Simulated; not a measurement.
# NH₃Cl (doublet): from Hartree-Fock to the top rungs at distance N1–H4 along a hydrogen transfer = 1.382 Å, cc-pVDZ

How much of the correlation energy of NH₃Cl (doublet) does each wave-function method recover here?

Method: cc-pVDZ, core rule «outside noble gas», up to 6 orbitals frozen; program: unnamed code, Gaussian basis.

To be run: UHF; CCSD(T) on ROHF; CCSD(T) on UHF; BCCD(T) on ROHF; CISD; CCSDT(Q) on ROHF; CCSDT(Q) on UHF; CASSCF and MRCISD+Q, 3 electrons in 3 orbitals; CASSCF and NEVPT2, 3 electrons in 3 orbitals; CASSCF and NEVPT2, 15 electrons in 11 orbitals.

12 further runs of the same task are left out: 1 for a known fault of the program, 1 for a mislabelled method, 6 that didn't finish, 4 set aside as unsound or not needed.

## (1) What is computed

The geometry derives from fragments relaxed apart (PBE0/def2-TZVP) and kept rigid, so it is no stationary point. A hydrogen atom is moved between rigid fragments.

5 atoms, charge 0, spin multiplicity 2.

Atoms are counted from 1 here; the program's logs count them from 0.

Bond lengths: N1–H2 1.012 Å, N1–H3 1.012 Å, H4–Cl5 1.627 Å. Angles: H2–N1–H3 107.1°.

As a file:

| atom | x (Å) | y (Å) | z (Å) |
| --- | --- | --- | --- |
| N1 | -2.0477 | -0.0109 | -0.0169 |
| H2 | -2.3450 | 0.9570 | -0.0169 |
| H3 | -2.3450 | -0.4132 | 0.8634 |
| H4 | -0.6657 | -0.0109 | -0.0169 |
| Cl5 | 0.9613 | -0.0109 | -0.0169 |

In the tables R marks a restricted open-shell determinant and U an unrestricted one; 'pair' is the active space of 3 electrons in 3 orbitals; 'valence' is the active space of 15 electrons in 11 orbitals; energies count from the table's Hartree-Fock row.

## (2) UHF

The input, in.yaml:

```yaml
crystal:
  periodic: [false, false, false]
  atoms:
    - {symbol: N, position_ang: [-2.047724, -0.010862, -0.016905]}
    - {symbol: H, position_ang: [-2.345004, 0.956972, -0.016905]}
    - {symbol: H, position_ang: [-2.345003, -0.413161, 0.863355]}
    - {symbol: H, position_ang: [-0.665724, -0.010861, -0.016905]}
    - {symbol: Cl, position_ang: [0.961276, -0.010861, -0.016905]}
basis:
  gaussian: {orbitals: cc-pVDZ}
magnetization: {spin_polarized: true, initial_magnetization: 1}
hamiltonian: {xc: hf}
output: {orbitals: {seedname: orbitals}}
```

Launch:

```
$ dft run in.yaml --threads 1 --pin off --events-out ev --progress --plain --max-ram 2393MiB
```

Standard output:

```text
Functional definition: HF
  name "HF"
  cite "Fock, Z. Phys. 61, 126 (1930) doi:10.1007/BF01340294"
  parent pbe
  exchange = exact_x
  correlation = 0
464 factors; integrals over basis functions are off by at most 1.1e-3 eV
mean field evaluation 1: about -14029.7974 eV, gradient 1.2e1 eV
mean field evaluation 2: about -14029.8234 eV, gradient 1.2e1 eV
mean field evaluation 4: about -14030.9472 eV, gradient 1.7e0 eV
mean field evaluation 8: about -14031.0080 eV, gradient 7.2e-2 eV
mean field evaluation 16: about -14030.1084 eV, gradient 6.4e0 eV
mean field evaluation 32: about -14026.5773 eV, gradient 8.8e0 eV
mean field evaluation 64: about -14029.2044 eV, gradient 4.9e-1 eV
mean field -14031.00805972 eV, -515.6300356357 hartree, gradient 1.0e-5 eV, S^2 0.771008; 0 other end points of the search recorded, 0 dependent functions left out
reference -14031.00805972 eV, -515.6300356357 hartree; 14, 13 occupied and 33, 34 virtual orbitals, 464 factors
Total energy: -14031.00805972 eV, -515.6300356357 hartree
```

Wall time 0.54 s (1 thread of Intel Xeon 6975P-C, shared host).

From the report: ⟨S²⟩ of the determinant 0.771 (pure doublet: 0.75).

## (3) CCSD(T) on ROHF

in.yaml: that of step 2 with these lines changed.

```diff
@@ -10,4 +10,3 @@
   gaussian: {orbitals: cc-pVDZ}
-magnetization: {spin_polarized: true, initial_magnetization: 1}
-hamiltonian: {xc: hf}
-output: {orbitals: {seedname: orbitals}}
+magnetization: {spin_polarized: false, initial_magnetization: 1}
+correlation: {method: ccsd_t, electrons: outside_noble_gas}
```

The command is unchanged.

Standard output, cut to the lines that bear on the results:

```text
Functional definition: HF
  name "HF"
  cite "Fock, Z. Phys. 61, 126 (1930) doi:10.1007/BF01340294"
  parent pbe
[...]
464 factors; integrals over basis functions are off by at most 1.1e-3 eV
[...]
mean field -14030.86635620 eV, -515.6248281275 hartree, gradient 1.4e-6 eV, S^2 0.750000; 8 other end points of the search recorded, 0 dependent functions left out
[...]
determinant -14030.86635620 eV, -515.6248281275 hartree, with singles and doubles -14040.15486920 eV, -515.9661746842 hartree
determinant -14029.12401906 eV, -515.5607984186 hartree, with singles and doubles -14038.63406321 eV, -515.9102860951 hartree
determinant -14029.10187831 eV, -515.5599847612 hartree, with singles and doubles -14038.59769084 eV, -515.9089494352 hartree
6 core orbitals not correlated: weight in the atoms' cores, before any rotation towards them, 1.000 or more for the frozen orbitals, at most 0.000 for the correlated occupied ones
reference -14030.86635620 eV, -515.6248281275 hartree; 8, 7 occupied and 33, 34 virtual orbitals, 464 factors
second order -8.27070377 eV of doubles, -0.07855283 eV of singles
cycle   1  -9.29082259 eV  change   -2.3e-3 eV  update   8.0e-3
[...]
cycle  13  -9.31563834 eV  change    1.7e-5 eV  update   9.9e-6
perturbative correction -0.21183792 eV, -0.0077848998 hartree
Total energy: -14040.39383246 eV, -515.9749564220 hartree
```

It took 4.8 s on 1 thread of Intel Xeon 6975P-C, shared host.

From the report: correlation -9.5275 eV; T1 0.049; largest double amplitude 0.07.

## (4) CCSD(T) on UHF

in.yaml: that of step 3 with these lines changed.

```diff
@@ -10,3 +10,3 @@
   gaussian: {orbitals: cc-pVDZ}
-magnetization: {spin_polarized: false, initial_magnetization: 1}
+magnetization: {spin_polarized: true, initial_magnetization: 1}
 correlation: {method: ccsd_t, electrons: outside_noble_gas}
```

Same command.

Standard output, cut to the lines that bear on the results:

```text
Functional definition: HF
  name "HF"
  cite "Fock, Z. Phys. 61, 126 (1930) doi:10.1007/BF01340294"
  parent pbe
[...]
464 factors; integrals over basis functions are off by at most 1.1e-3 eV
[...]
mean field -14031.00805972 eV, -515.6300356357 hartree, gradient 6.4e-6 eV, S^2 0.771008; 9 other end points of the search recorded, 0 dependent functions left out
determinant -14031.00805972 eV, -515.6300356357 hartree, with singles and doubles -14040.17440433 eV, -515.9668925872 hartree
determinant -14029.23866859 eV, -515.5650117110 hartree, with singles and doubles -14038.63744700 eV, -515.9104104470 hartree
determinant -14029.21685349 eV, -515.5642100211 hartree, with singles and doubles -14038.60042226 eV, -515.9090498128 hartree
6 core orbitals not correlated: weight in the atoms' cores, before any rotation towards them, 1.000 or more for the frozen orbitals, at most 0.000 for the correlated occupied ones
reference -14031.00805972 eV, -515.6300356357 hartree; 8, 7 occupied and 33, 34 virtual orbitals, 464 factors
second order -8.24119321 eV of doubles, -0.00000000 eV of singles
cycle   1  -9.16840827 eV  change   -2.1e-3 eV  update   6.3e-3
[...]
cycle  11  -9.18321692 eV  change   -1.7e-5 eV  update   1.2e-5
perturbative correction -0.20694902 eV, -0.0076052361 hartree
Total energy: -14040.39822565 eV, -515.9751178690 hartree
```

Wall time 3 s (1 thread of Intel Xeon 6975P-C, shared host).

From the report: ⟨S²⟩ of the determinant 0.771 (pure doublet: 0.75); correlation -9.3902 eV; T1 0.033; largest double amplitude 0.07.

## (5) BCCD(T) on ROHF

in.yaml: that of step 4 with these lines changed.

```diff
@@ -10,3 +10,3 @@
   gaussian: {orbitals: cc-pVDZ}
-magnetization: {spin_polarized: true, initial_magnetization: 1}
-correlation: {method: ccsd_t, electrons: outside_noble_gas}
+magnetization: {spin_polarized: false, initial_magnetization: 1}
+correlation: {method: bccd_t, electrons: outside_noble_gas}
```

Same command.

Standard output, cut to the lines that bear on the results:

```text
Functional definition: HF
  name "HF"
  cite "Fock, Z. Phys. 61, 126 (1930) doi:10.1007/BF01340294"
  parent pbe
[...]
464 factors; integrals over basis functions are off by at most 1.1e-3 eV
[...]
mean field -14030.86635620 eV, -515.6248281275 hartree, gradient 1.4e-6 eV, S^2 0.750000; 8 other end points of the search recorded, 0 dependent functions left out
[...]
determinant -14030.86635620 eV, -515.6248281275 hartree, with singles and doubles -14040.15486920 eV, -515.9661746842 hartree
determinant -14029.12401906 eV, -515.5607984186 hartree, with singles and doubles -14038.63406321 eV, -515.9102860951 hartree
determinant -14029.10187831 eV, -515.5599847612 hartree, with singles and doubles -14038.59769084 eV, -515.9089494352 hartree
6 core orbitals not correlated: weight in the atoms' cores, before any rotation towards them, 1.000 or more for the frozen orbitals, at most 0.000 for the correlated occupied ones
reference -14030.86635620 eV, -515.6248281275 hartree; 8, 7 occupied and 33, 34 virtual orbitals, 464 factors
second order -8.27070377 eV of doubles, -0.07855283 eV of singles
cycle   1  -9.30125296 eV  change   -1.3e-2 eV  update   2.1e-2
[...]
cycle  14  -9.31401108 eV  change    1.6e-5 eV  update   8.3e-6
perturbative correction -0.22198989 eV, -0.0081579779 hartree
Total energy: -14040.40235717 eV, -515.9752696994 hartree
```

Run time: 3.7 s. Hardware: 1 thread of Intel Xeon 6975P-C, shared host.

From the report: correlation -9.5360 eV; largest double amplitude 0.07.

## (6) CISD

in.yaml: that of step 5 with these lines changed.

```diff
@@ -11,2 +11,2 @@
 magnetization: {spin_polarized: false, initial_magnetization: 1}
-correlation: {method: bccd_t, electrons: outside_noble_gas}
+correlation: {active_space: {ras: {orbitals: [7, 1, 33], electrons: 15, max_holes: 2, max_particles: 2}, fixed_orbitals: true}}
```

Same command.

Standard output:

```text
Functional definition: HF
  name "HF"
  cite "Fock, Z. Phys. 61, 126 (1930) doi:10.1007/BF01340294"
  parent pbe
  exchange = exact_x
  correlation = 0
464 factors; integrals over basis functions are off by at most 1.1e-3 eV
mean field evaluation 1: about -14029.7778 eV, gradient 1.6e1 eV
mean field evaluation 2: about -14029.8029 eV, gradient 1.6e1 eV
mean field evaluation 4: about -14030.8189 eV, gradient 1.8e0 eV
mean field evaluation 8: about -14030.8584 eV, gradient 4.1e-1 eV
mean field evaluation 16: about -14030.8664 eV, gradient 1.4e-6 eV
mean field evaluation 32: about -14030.8664 eV, gradient 7.4e-3 eV
mean field evaluation 64: about -14030.5051 eV, gradient 1.8e0 eV
mean field evaluation 96: about -14026.6696 eV, gradient 3.0e1 eV
mean field -14030.86635620 eV, -515.6248281275 hartree, gradient 1.4e-6 eV, S^2 0.750000; 7 other end points of the search recorded, 0 dependent functions left out
reference -14030.86635620 eV, -515.6248281275 hartree; 14, 13 occupied and 33, 34 virtual orbitals, 464 factors
state -14039.30114484 eV, -515.9348008929 hartree
Total energy: -14039.30114484 eV, -515.9348008929 hartree
```

It took 4.5 s on 1 thread of Intel Xeon 6975P-C, shared host.

From the report: 70,107 determinants.

## (7) CCSDT(Q) on ROHF

in.yaml: that of step 6 with these lines changed.

```diff
@@ -11,2 +11,2 @@
 magnetization: {spin_polarized: false, initial_magnetization: 1}
-correlation: {active_space: {ras: {orbitals: [7, 1, 33], electrons: 15, max_holes: 2, max_particles: 2}, fixed_orbitals: true}}
+correlation: {method: ccsdt_q, electrons: outside_noble_gas}
```

Launched as before.

Standard output, cut to the lines that bear on the results:

```text
Functional definition: HF
  name "HF"
  cite "Fock, Z. Phys. 61, 126 (1930) doi:10.1007/BF01340294"
  parent pbe
[...]
884 factors; integrals over basis functions are off by at most 1.8e-7 eV
[...]
mean field -14030.86638675 eV, -515.6248292504 hartree, gradient 3.1e-6 eV, S^2 0.750000; 8 other end points of the search recorded, 0 dependent functions left out
[...]
determinant -14030.86638675 eV, -515.6248292504 hartree, with singles and doubles -14040.15492209 eV, -515.9661766281 hartree
determinant -14029.12405557 eV, -515.5607997604 hartree, with singles and doubles -14038.63410690 eV, -515.9102877007 hartree
determinant -14029.10191499 eV, -515.5599861092 hartree, with singles and doubles -14038.59773639 eV, -515.9089511092 hartree
6 core orbitals not correlated: weight in the atoms' cores, before any rotation towards them, 1.000 or more for the frozen orbitals, at most 0.000 for the correlated occupied ones
reference -14030.86638675 eV, -515.6248292504 hartree; 8, 7 occupied and 33, 34 virtual orbitals, 884 factors
second order -8.27074285 eV of doubles, -0.07855289 eV of singles
cycle   1  -8.96474682 eV  change   -6.1e-1 eV  update   7.7e-2
[...]
cycle  27  -9.55911861 eV  change    6.2e-7 eV  update   4.6e-7
perturbative correction -0.02039810 eV, -0.0007496164 hartree
Total energy: -14040.44590346 eV, -515.9768699963 hartree
```

Wall time 46 s (1 thread of Intel Xeon 6975P-C, shared host); peak memory 0.95 GiB.

From the report: correlation -9.5795 eV; T1 0.056; largest double amplitude 0.09.

(Part 1 of 2 ends here.)
